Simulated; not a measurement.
# AlCCl+ (doublet): from Hartree-Fock to the top rungs, def2-QZVPP

How much of the correlation energy of AlCCl+ (doublet) does each wave-function method recover here?

Program: an electronic-structure code, Gaussian basis. Level of theory: def2-QZVPP, core rule «outside noble gas», up to 11 orbitals frozen. These are calculated values, not measurements.

The runs, in order: UHF; ROHF; CCSD(T) on UHF.

2 further runs of the same task are left out: 2 set aside as unsound or not needed.

**1. What is computed**

The geometry is a PBE0/def2-TZVP stationary point (not a proven minimum) of the parent state, kept for this charge and spin.

3 atoms, charge 1, spin multiplicity 2.

Atoms are counted from 1 here; the program's logs count them from 0.

Bond lengths: Al1–C2 1.945 Å, C2–Cl3 1.645 Å. Angles: Al1–C2–Cl3 180.0°.

In the tables R marks a restricted open-shell determinant and U an unrestricted one; energies count from the table's Hartree-Fock row.

**2. UHF**

in.yaml

```yaml
crystal:
  periodic: [false, false, false]
  atoms:
    - {symbol: Al, position_ang: [0.000000, 0.000000, 1.845217]}
    - {symbol: C, position_ang: [0.000000, 0.000000, -0.099904]}
    - {symbol: Cl, position_ang: [0.000000, 0.000000, -1.745313]}
basis:
  gaussian: {orbitals: "def2-QZVPP.json"}
total_charge: 1
magnetization: {spin_polarized: true, initial_magnetization: 1}
hamiltonian: {xc: hf}
output: {orbitals: {seedname: orbitals}}
```

The run is started by

```sh
$ dft run in.yaml --threads 1 --pin off --events-out ev --progress --plain --max-ram 2393MiB
```

Log:

```text
Functional definition: HF
  name "HF"
  cite "Fock, Z. Phys. 61, 126 (1930) doi:10.1007/BF01340294"
  parent pbe
  exchange = exact_x
  correlation = 0
1075 factors; their error is unknown
mean field evaluation 1: about -20094.1532 eV, gradient 3.4e1 eV
mean field evaluation 2: about -20087.8615 eV, gradient 4.9e1 eV
mean field evaluation 4: about -20106.8496 eV, gradient 7.1e0 eV
mean field evaluation 8: about -20107.3887 eV, gradient 2.7e-1 eV
mean field evaluation 16: about -20107.4908 eV, gradient 1.7e-5 eV
mean field evaluation 32: about -20105.5208 eV, gradient 1.3e1 eV
mean field evaluation 64: about -20107.6412 eV, gradient 4.4e-1 eV
mean field evaluation 96: about -20105.5263 eV, gradient 1.0e1 eV
mean field evaluation 128: about -20105.1737 eV, gradient 1.4e1 eV
mean field evaluation 160: about -20103.8054 eV, gradient 2.9e0 eV
mean field evaluation 192: about -20094.1539 eV, gradient 3.4e1 eV
mean field evaluation 224: about -20099.3609 eV, gradient 1.2e1 eV
mean field -20107.84184994 eV, -738.9495584005 hartree, gradient 1.2e-5 eV, S^2 1.781121; 8 other end points of the search recorded, 0 dependent functions left out
reference -20107.84184994 eV, -738.9495584005 hartree; 18, 17 occupied and 179, 180 virtual orbitals, 1075 factors
Total energy: -20107.84184994 eV, -738.9495584005 hartree
```

Wall time 46 s (1 thread of Arm Neoverse V2, shared host); peak memory 0.55 GiB.

From the report: ⟨S²⟩ of the determinant 1.781 (pure doublet: 0.75). The determinant is far from a pure spin state, so its energy mixes those of several spin states (harmless only where they are near-degenerate, as at dissociation).

**3. ROHF**

in.yaml, as its differences from that of step 2:

```diff
@@ -9,3 +9,3 @@
 total_charge: 1
-magnetization: {spin_polarized: true, initial_magnetization: 1}
+magnetization: {spin_polarized: false, initial_magnetization: 1}
 hamiltonian: {xc: hf}
```

The command is unchanged.

Log:

```text
Functional definition: HF
  name "HF"
  cite "Fock, Z. Phys. 61, 126 (1930) doi:10.1007/BF01340294"
  parent pbe
  exchange = exact_x
  correlation = 0
1075 factors; their error is unknown
mean field evaluation 1: about -20094.2635 eV, gradient 4.6e1 eV
mean field evaluation 2: about -20086.1751 eV, gradient 6.9e1 eV
mean field evaluation 4: about -20106.2058 eV, gradient 2.9e0 eV
mean field evaluation 8: about -20106.2613 eV, gradient 5.2e-2 eV
mean field evaluation 16: about -20106.3614 eV, gradient 2.3e-4 eV
mean field evaluation 32: about -20102.7886 eV, gradient 1.8e0 eV
mean field evaluation 64: about -20106.1499 eV, gradient 5.4e0 eV
mean field evaluation 96: about -20101.4342 eV, gradient 7.5e0 eV
mean field -20107.32549703 eV, -738.9305827813 hartree, gradient 2.4e-5 eV, S^2 0.750000; 5 other end points of the search recorded, 0 dependent functions left out
reference -20107.32549703 eV, -738.9305827813 hartree; 18, 17 occupied and 179, 180 virtual orbitals, 1075 factors
Total energy: -20107.32549703 eV, -738.9305827813 hartree
```

It took 25 s on 1 thread of Arm Neoverse V2, shared host; peak memory 0.54 GiB.

**4. CCSD(T) on UHF**

in.yaml, as its differences from that of step 3:

```diff
@@ -9,4 +9,3 @@
 total_charge: 1
-magnetization: {spin_polarized: false, initial_magnetization: 1}
-hamiltonian: {xc: hf}
-output: {orbitals: {seedname: orbitals}}
+magnetization: {spin_polarized: true, initial_magnetization: 1}
+correlation: {method: ccsd_t, electrons: outside_noble_gas}
```

The run is started by

```sh
$ dft run in.yaml --threads 4 --pin off --events-out ev --progress --plain --max-ram 9574MiB
```

Log, shortened:

```text
Functional definition: HF
  name "HF"
  cite "Fock, Z. Phys. 61, 126 (1930) doi:10.1007/BF01340294"
  parent pbe
[...]
1177 factors; integrals over basis functions are off by at most 8.6e-4 eV
[...]
mean field -20107.84225571 eV, -738.9495733123 hartree, gradient 3.5e-6 eV, S^2 1.781121; 18 other end points of the search recorded, 0 dependent functions left out
determinant -20107.84225571 eV, -738.9495733123 hartree, with singles and doubles -20118.28406372 eV, -739.3333026792 hartree
determinant -20107.66529493 eV, -738.9430701237 hartree, with singles and doubles -20118.53364890 eV, -739.3424747654 hartree
determinant -20107.62024627 eV, -738.9414146159 hartree, with singles and doubles -20118.42054938 eV, -739.3383184345 hartree
determinant -20107.52221221 eV, -738.9378119306 hartree, with singles and doubles -20118.17520619 eV, -739.3293022384 hartree
[...]
determinant -20107.66529493 eV, -738.9430701237 hartree, with singles and doubles -20118.41370252 eV, -739.3380668169 hartree
determinant -20107.62024627 eV, -738.9414146159 hartree, with singles and doubles -20118.37166443 eV, -739.3365219458 hartree
determinant -20107.52221221 eV, -738.9378119306 hartree, with singles and doubles -20118.03486940 eV, -739.3241449567 hartree
determinant -20107.49122167 eV, -738.9366730493 hartree, with singles and doubles -20118.44265871 eV, -739.3391309373 hartree
11 core orbitals not correlated: weight in the atoms' cores, before any rotation towards them, 1.000 or more for the frozen orbitals, at most 0.000 for the correlated occupied ones
reference -20107.49122167 eV, -738.9366730493 hartree; 7, 6 occupied and 179, 180 virtual orbitals, 1177 factors
second order -9.96102514 eV of doubles, -0.00000000 eV of singles
cycle   1  -10.95143796 eV  change   -9.2e-7 eV  update   9.1e-7
perturbative correction -0.61072515 eV, -0.0224437354 hartree
Total energy: -20119.05338478 eV, -739.3615747065 hartree
```

Wall time 6 min (4 threads of Arm Neoverse V2, shared host); peak memory 5.2 GiB.

From the report: ⟨S²⟩ of the determinant 0.773 (pure doublet: 0.75); correlation -11.5622 eV; T1 0.030; largest double amplitude 0.08.

**5. All levels against the top one**

No level here is safe as a reference; UCCSD(T) serves as a yardstick only. 

Differences are taken before rounding.

```tsv
method	energy from the lowest RHF (meV)	from UCCSD(T) (meV)	time
RHF	0.0	+11727.9	
UMP2	-10126.7	+1601.1	
UCCSD	-11117.2	+610.7	
UCCSD(T)	-11727.9	0	6 min
```

Left out of the table: UHF (another determinant or state than the rows shown).

**6. Outcome**

```
                     quantity        value
UCCSD(T) below the RHF energy  -11.7279 eV
           UMP2 from UCCSD(T)  +1601.1 meV
```

What this shows: Coupled cluster took another determinant than the lowest Hartree-Fock one. Warnings: spin contamination; coupled cluster took another determinant than the lowest.
